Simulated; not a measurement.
We consider rock-salt LiI, described by B3LYP (VWN-RPA form) (PAW).

Run with plane-wave cutoff 460 eV, 8×8×8 k mesh, Fermi–Dirac smearing 0.01 eV, scalar-relativistic PAW data made under PBE.

The direct gap at Γ against volume; x = 100 ln(V/28.623 Å³). One gap is withheld.

```
V (Å³/atom)      x  gap (eV)
-----------  -----  --------
27.192       -5.13     5.798
28.129       -1.74     5.652
28.623        0.00     5.580
29.338        2.47     5.482
30.054        4.88         ?
```

Problem. Fit a straight line to the rows shown, give the volume deformation potential and predict the withheld gap.

Solution. Means of the 4 rows: x̄ = -1.100, ȳ = 5.6280 eV. Σ(x − x̄)(y − ȳ) = -1.2745 and Σ(x − x̄)² = 30.605, so the slope is -0.0416 eV per unit of x, and dE_g/d ln V = -4.2 eV. At x = 4.88: 5.6280 + (-0.0416) × (4.88 − (-1.100)) = 5.379 eV. The run gives 5.390 eV, 0.011 eV above the line, as the curve bends the same way over all rows.

Measured, for comparison: band gap 6.4 eV (temperature not stated, no zero-point or thermal correction, our sources range from 6.10 to 6.40; as tabulated in Aguado et al. (1998), arXiv:cond-mat/9809176).

Spin–orbit coupling is not included; with these elements it can move the gap by several tenths of an eV or more.
